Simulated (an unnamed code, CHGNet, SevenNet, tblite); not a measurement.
Fluorite CaF2: properties by level of theory

Reference values: lattice constant a 5.466 Å (measured, temperature not stated, no zero-point or thermal correction; as tabulated in Råsander and Moram (2015), arXiv:1505.02379); elastic constant C11 164 GPa (measured, temperature not stated, no zero-point or thermal correction; as tabulated in Råsander and Moram (2015), arXiv:1505.02379); elastic constant C44 34 GPa (measured, temperature not stated, not corrected to a static lattice; as tabulated in Råsander and Moram (2015), arXiv:1505.02379).

```json
[
 {"level (code)": "GFN2-xTB (tblite)", "equilibrium lattice constant a (Å)": "4.832", "elastic constant C11 (GPa)": "217", "elastic constant C44 (GPa)": "33.5"},
 {"level (code)": "CHGNet 0.3.0", "equilibrium lattice constant a (Å)": "5.516", "elastic constant C11 (GPa)": "124", "elastic constant C44 (GPa)": "20.2"},
 {"level (code)": "SevenNet-0", "equilibrium lattice constant a (Å)": "5.519", "elastic constant C11 (GPa)": "142", "elastic constant C44 (GPa)": "?"},
 {"level (code)": "r²SCAN (unnamed code)", "equilibrium lattice constant a (Å)": "5.439", "elastic constant C11 (GPa)": "?", "elastic constant C44 (GPa)": "35.2"}
]
```

Fill in the missing entries.


- SevenNet-0, elastic constant C44 (GPa): 26.7
- r²SCAN (unnamed code), elastic constant C11 (GPa): 172

Differences from the reference values (errors of the level alone only where the reference is corrected to a static lattice):

| level | lattice constant a (%) | elastic constant C11 (%) | elastic constant C44 (%) |
|---|---|---|---|
| GFN2-xTB | -11.6 | +32 | -1.5 |
| CHGNet 0.3.0 | +0.91 | -24 | -41 |
| SevenNet-0 | +0.97 | -13.4 | -21 |
| r²SCAN | -0.49 | +4.9 | +3.5 |

Nearest: lattice constant a, not ranked (reference at room or unstated temperature); elastic constant C11, not ranked (reference at room or unstated temperature); elastic constant C44, not ranked (reference at room or unstated temperature).

Machine-learned potentials (CHGNet 0.3.0, SevenNet-0) are trained on DFT data: a solid inside that data is no test of them.

Caveats: the cell moved over 20 % in volume from its start (GFN2-xTB); the method was fitted mainly to molecules (GFN2-xTB); the relaxed volume lies over a fifth from the starting cell (GFN2-xTB); the run uses a supercell at the zone centre in place of a k mesh (GFN2-xTB). The unnamed code's density-functional and Hartree–Fock values are scalar-relativistic unless marked +SOC, with PAW data made under PBE.

Differences are worked out from the printed values.
